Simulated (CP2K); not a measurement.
**PBE0/cc-pVDZ run of C2H6S (dimethyl sulfide)**

Aim: the vertical ionisation energy of C2H6S (dimethyl sulfide) at PBE0/cc-pVDZ, from 2 runs. 

The results are computed with CP2K 2026.2.

1 further run of the same task is left out (set aside as unsound or not needed).

**Experimental background.**

From NIST CCCBDB, for the gas: dipole moment 1.5 D.

The results are compared with them further down.

**1. The structure to begin with**

C2H6S: 9 atoms, total charge 0, spin state singlet. SMILES: `CSC`. The shape is that of a PBE0-D4/def2-TZVP optimisation.

Bond lengths: C1–S2 1.795 Å, S2–C3 1.795 Å, C1–H4 1.092 Å, C1–H5 1.090 Å, C1–H6 1.092 Å, C3–H7 1.092 Å, C3–H8 1.090 Å, C3–H9 1.092 Å. Some angles: C1–S2–C3 99.4°, S2–C1–H4 111.2°, S2–C1–H5 107.2°, S2–C1–H6 111.2°, S2–C3–H7 111.2°, S2–C3–H8 107.2°, S2–C3–H9 111.2°, H4–C1–H5 108.7°, H4–C1–H6 109.7°, H5–C1–H6 108.7°.

**2. A single-point energy at PBE0/cc-pVDZ**

Contents of job.inp:

```
&FORCE_EVAL
  METHOD QS
  &DFT
    BASIS_SET_FILE_NAME ./cc_pvdz.basis
    POTENTIAL_FILE_NAME POTENTIAL
    CHARGE 0
    MULTIPLICITY 1
    &QS
      METHOD GAPW
      EPS_DEFAULT 1.0E-10
    &END
    &MGRID
      CUTOFF 280
      REL_CUTOFF 50
      NGRIDS 4
    &END
    &POISSON
      PERIODIC NONE
      POISSON_SOLVER MULTIPOLE
    &END
    &SCF
      SCF_GUESS ATOMIC
      EPS_SCF 1.0E-06
      MAX_SCF 40
      &OT ON
        MINIMIZER CG
        PRECONDITIONER FULL_ALL
      &END
      &OUTER_SCF
        EPS_SCF 1.0E-06
        MAX_SCF 10
      &END
    &END
    &XC
      &XC_FUNCTIONAL
        &HYB_GGA_XC_PBEH
        &END
      &END
      &HF
        FRACTION 0.25
        &SCREENING
          EPS_SCHWARZ 1.0E-10
          SCREEN_ON_INITIAL_P F
        &END
        &INTERACTION_POTENTIAL
          POTENTIAL_TYPE COULOMB
        &END
        &MEMORY
          MAX_MEMORY 1050
        &END
      &END
    &END
    &PRINT
      &MOMENTS
        PERIODIC F
        REFERENCE COM
        MAX_MOMENT 1
      &END
      &MO_CUBES
        NLUMO 3
        NHOMO -1
        WRITE_CUBE F
      &END
      &LOWDIN ON
      &END
      &HIRSHFELD OFF
      &END
    &END
  &END
  &SUBSYS
    &CELL
      ABC [angstrom] 9.7 10.5 10.2
      PERIODIC NONE
    &END
    &COORD
      C     -0.474900     1.046900    -0.732500
      S      0.826500    -0.185400    -0.836000
      C      0.522600    -1.063400     0.700100
      H     -1.461300     0.579200    -0.706700
      H     -0.404700     1.666000    -1.627400
      H     -0.347400     1.684100     0.145100
      H     -0.474300    -1.508800     0.710500
      H      1.262800    -1.861300     0.767400
      H      0.639300    -0.403800     1.562500
    &END
    &TOPOLOGY
      &CENTER_COORDINATES
      &END
    &END
    &KIND C
      BASIS_SET cc-pVDZ
      POTENTIAL ALL
      LEBEDEV_GRID 194
      RADIAL_GRID 100
    &END
    &KIND S
      BASIS_SET cc-pVDZ
      POTENTIAL ALL
      LEBEDEV_GRID 194
      RADIAL_GRID 100
    &END
    &KIND H
      BASIS_SET cc-pVDZ
      POTENTIAL ALL
      LEBEDEV_GRID 194
      RADIAL_GRID 100
    &END
  &END
&END
&GLOBAL
  PROJECT job
  RUN_TYPE ENERGY
  PRINT_LEVEL MEDIUM
&END
```

Launch:

```console
$ OMP_NUM_THREADS=1 cp2k.psmp job.inp > job.out
```

What it wrote:

```text
CP2K| version string:                                       CP2K version 2026.2
[...]
 GLOBAL| Method name                                                        CP2K
[...]
 GLOBAL| Run type                                                         ENERGY
[...]
 DFT| Spin restricted Kohn-Sham (RKS) calculation                            RKS
 DFT| Multiplicity                                                             1
[...]
 DFT| Charge                                                                   0
[...]
 FUNCTIONAL| HYB_GGA_XC_PBEH:
[...]
 QS| Method:                                                                GAPW
[...]
 QS| Density cutoff [a.u.]:                                                140.0
[...]
 QS| Relative density cutoff [a.u.]:                                        25.0
[...]
                             - Atoms:                                          9
[...]
                             - Spherical basis functions:                     76
[...]
 Number of electrons:                                                         34
[...]
     1 OT CG       0.15E+00    5.9     0.52652550      -438.7350176747 -4.39E+02
[...]
     6 OT CG       0.17E+00    1.3     0.00000073      -477.7728877179 -1.14E-09
  *** SCF run converged in     6 steps ***
[...]
  Overlap energy of the core charge distribution:               0.00000510083496
  Self energy of the core charge distribution:               -238.63182912015878
  Core Hamiltonian energy:                                   -239.94919418417581
  Hartree energy:                                              72.63888164199146
  Exchange-correlation energy:                                 -8.44335035789433
  Hartree-Fock Exchange energy:                                -9.38364031644081
[...]
                     Mulliken Population Analysis
 #  Atom  Element  Kind  Atomic population                           Net charge
       1     C        1          6.179595                             -0.179595
       2     S        2         16.090518                             -0.090518
       3     C        1          6.179553                             -0.179553
       4     H        3          0.925747                              0.074253
       5     H        3          0.922137                              0.077863
       6     H        3          0.927066                              0.072934
       7     H        3          0.926644                              0.073356
       8     H        3          0.922290                              0.077710
       9     H        3          0.926450                              0.073550
 # Total charge                             34.000000                 -0.000000
[...]
  Dipole moment [Debye]
    X= -0.1098035E+01 Y=  0.2412821E+00 Z=  0.1113822E+01  Total=      1.5825606
[...]
 HOMO - LUMO gap [eV] :    7.671997
 ENERGY| Total FORCE_EVAL ( QS ) energy [hartree]           -477.772887717899948
[...]
```

It took 1.7 min on 1 thread of Intel Xeon Platinum 8488C (Sapphire Rapids), shared host; peak memory 0.65 GiB.

**3. The doublet cation at the same level**

Contents of mol.inp:

```
&GLOBAL
  PROJECT mol
  RUN_TYPE ENERGY
  PRINT_LEVEL MEDIUM
&END GLOBAL

&FORCE_EVAL
  METHOD Quickstep
  &DFT
    BASIS_SET_FILE_NAME ./cc_pvdz.basis
    POTENTIAL_FILE_NAME POTENTIAL
    CHARGE 1
    MULTIPLICITY 2
    LSD T
    &QS
      METHOD GAPW
      EPS_DEFAULT 1.0E-10
    &END QS
    &MGRID
      CUTOFF 280
      REL_CUTOFF 50
      NGRIDS 4
    &END MGRID
    &POISSON
      PERIODIC NONE
      POISSON_SOLVER MULTIPOLE
    &END POISSON
    &SCF
      SCF_GUESS ATOMIC
      EPS_SCF 1.0E-06
      MAX_SCF 50
      &OT ON
        MINIMIZER DIIS
        PRECONDITIONER FULL_ALL
      &END OT
      &OUTER_SCF
        EPS_SCF 1.0E-06
        MAX_SCF 10
      &END OUTER_SCF
    &END SCF
    &XC
      &XC_FUNCTIONAL
        &HYB_GGA_XC_PBEH
        &END HYB_GGA_XC_PBEH
      &END XC_FUNCTIONAL
      &HF
        FRACTION 0.25
        &SCREENING
          EPS_SCHWARZ 1.0E-10
          SCREEN_ON_INITIAL_P F
        &END SCREENING
        &INTERACTION_POTENTIAL
          POTENTIAL_TYPE COULOMB
        &END INTERACTION_POTENTIAL
        &MEMORY
          MAX_MEMORY 1050
        &END MEMORY
      &END HF
    &END XC
    &PRINT
      &MOMENTS
        PERIODIC F
        REFERENCE COM
        MAX_MOMENT 1
      &END MOMENTS
      &MO_CUBES
        NLUMO 3
        NHOMO -1
        WRITE_CUBE F
      &END MO_CUBES
      &LOWDIN ON
      &END LOWDIN
      &HIRSHFELD OFF
      &END HIRSHFELD
      &MO_MOLDEN ON
        NDIGITS 8
        NLUMO 3
      &END MO_MOLDEN
    &END PRINT
  &END DFT
  &SUBSYS
    &CELL
      ABC [angstrom] 9.7 10.5 10.2
      PERIODIC NONE
    &END CELL
    &COORD
      UNIT bohr
      C     -0.8974309     1.9783543    -1.3842244
      S      1.5618586    -0.3503552    -1.5798110
      C      0.9875709    -2.0095348     1.3229973
      H     -2.7614568     1.0945294    -1.3354695
      H     -0.7647722     3.1482837    -3.0753403
      H     -0.6564909     3.1824878     0.2741993
      H     -0.8962971    -2.8512188     1.3426504
      H      2.3863462    -3.5173472     1.4501758
      H      1.2081019    -0.7630714     2.9526971
    &END COORD
    &TOPOLOGY
      &CENTER_COORDINATES
      &END CENTER_COORDINATES
    &END TOPOLOGY
    &KIND C
      BASIS_SET cc-pVDZ
      POTENTIAL ALL
      LEBEDEV_GRID 194
      RADIAL_GRID 100
    &END KIND
    &KIND S
      BASIS_SET cc-pVDZ
      POTENTIAL ALL
      LEBEDEV_GRID 194
      RADIAL_GRID 100
    &END KIND
    &KIND H
      BASIS_SET cc-pVDZ
      POTENTIAL ALL
      LEBEDEV_GRID 194
      RADIAL_GRID 100
    &END KIND
  &END SUBSYS
&END FORCE_EVAL
```

Launch:

```console
$ OMP_NUM_THREADS=1 cp2k.psmp -i mol.inp > mol.out 2>&1
```

What it wrote:

```text
CP2K| version string:                                       CP2K version 2026.2
[...]
 GLOBAL| Method name                                                        CP2K
[...]
 GLOBAL| Run type                                                         ENERGY
[...]
 DFT| Spin unrestricted (spin-polarized) Kohn-Sham calculation               UKS
 DFT| Multiplicity                                                             2
[...]
 DFT| Charge                                                                   1
[...]
 FUNCTIONAL| HYB_GGA_XC_PBEH:
[...]
 QS| Method:                                                                GAPW
[...]
 QS| Density cutoff [a.u.]:                                                140.0
[...]
 QS| Relative density cutoff [a.u.]:                                        25.0
[...]
                             - Atoms:                                          9
[...]
                             - Spherical basis functions:                     76
[...]
 Number of electrons:                                                         17
[...]
     1 OT DIIS     0.15E+00    7.6     0.29080493      -431.5611656913 -4.32E+02
[...]
    14 OT DIIS     0.15E+00    2.3     0.00000044      -477.4581039966 -1.35E-09
  *** SCF run converged in    14 steps ***
[...]
  Overlap energy of the core charge distribution:               0.00000510083522
  Self energy of the core charge distribution:               -238.63182912015878
  Core Hamiltonian energy:                                   -240.25988602131525
  Hartree energy:                                              72.97736674337862
  Exchange-correlation energy:                                 -8.19976160592801
  Hartree-Fock Exchange energy:                                -9.31046530350768
[...]
                     Mulliken Population Analysis
 #  Atom  Element  Kind  Atomic population (alpha,beta) Net charge  Spin moment
       1     C        1         3.095428     3.126636    -0.222064    -0.031208
       2     S        2         8.222237     7.298776     0.478987     0.923461
       3     C        1         3.095555     3.126784    -0.222340    -0.031229
       4     H        3         0.436017     0.400956     0.163027     0.035060
       5     H        3         0.421355     0.422028     0.156617    -0.000673
       6     H        3         0.436036     0.400933     0.163032     0.035103
       7     H        3         0.435986     0.400929     0.163085     0.035057
       8     H        3         0.421429     0.422099     0.156472    -0.000669
       9     H        3         0.435956     0.400860     0.163184     0.035097
 # Total charge and spin       17.000000    16.000000     1.000000     1.000000
[...]
  Dipole moment [Debye]
    X= -0.1023236E+01 Y=  0.2225100E+00 Z=  0.1037481E+01  Total=      1.4740722
[...]
 HOMO - LUMO gap [eV] :    4.961353
 ENERGY| Total FORCE_EVAL ( QS ) energy [hartree]           -477.458103996613488
[...]
```

Wall time 2.7 min (1 thread of Intel Xeon Platinum 8488C (Sapphire Rapids), shared host); peak memory 0.78 GiB.

**4. Results**

Level: PBE0/cc-pVDZ.

| quantity | value |
| --- | --- |
| singlet C2H6S: total energy | -477.77289 Eh |
| singlet C2H6S: dipole moment | 1.58 D |
| singlet C2H6S: HOMO energy | -6.12 eV |
| singlet C2H6S: LUMO energy | 1.55 eV |
| singlet C2H6S: HOMO–LUMO gap | 7.67 eV |
| doublet cation: total energy | -477.45810 Eh |
| doublet cation: HOMO energy (highest over α and β) | -14.94 eV |
| doublet cation: LUMO energy (lowest over α and β) | -10.92 eV |
| doublet cation: ⟨S²⟩ | 0.754 |
| vertical ionisation energy (to the doublet cation) | 8.566 eV |

What this shows: The vertical ionisation energy comes to 8.57 eV (826 kJ/mol). The negative HOMO energy of the first species, 6.12 eV, lies 2.45 eV below that difference. At PBE0/cc-pVDZ: Experiment gives 1.50 D for the dipole moment (NIST CCCBDB), so the computed value is 0.08 D (6 %) too high.
